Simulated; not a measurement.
## 1T (CdI2-type) ZrS2: properties by level of theory

Reference values: lattice constant a 3.662 Å (measured, temperature not stated, not corrected to a static lattice; as tabulated in Björkman (2014), arXiv:1406.2436); lattice parameter c 5.805 Å (measured, temperature not stated, zero-point anharmonic expansion removed (computed with revB86b-DF2); no thermal correction; as tabulated in Björkman (2014), arXiv:1406.2436).

```
level (code)           lattice constant a (Å)  lattice parameter c (Å)
---------------------  ----------------------  -----------------------
PBE                            3.685                    6.740
r²SCAN                         3.691                    6.097
HSE06-D3(BJ)                   3.622                    5.643
PBE0-D4                        3.646                    5.817
```

Differences from the reference values (errors of the level alone only where the reference is corrected to a static lattice):

| level | lattice constant a (%) | lattice parameter c (%) |
|---|---|---|
| PBE | +0.63 | +16.1 |
| r²SCAN | +0.79 | +5.03 |
| HSE06-D3(BJ) | -1.09 | -2.79 |
| PBE0-D4 | -0.44 | +0.21 |

Nearest: lattice constant a, not ranked (reference at room or unstated temperature); lattice parameter c, not ranked (reference at room or unstated temperature).

Caveats: for a layered or molecular solid the relaxed cell lies over 5 % above the published volume, where the minimum can be shallow (PBE, r²SCAN); the cell comes from a level without a dispersion term, which matters for the spacing of layers, chains or molecules (PBE, r²SCAN). The program's density-functional and Hartree–Fock values are scalar-relativistic unless marked +SOC, with PAW data made under PBE.

Differences are worked out from the printed values.

Static lattice: no zero-point or thermal effects.

The program is an electronic-structure code.
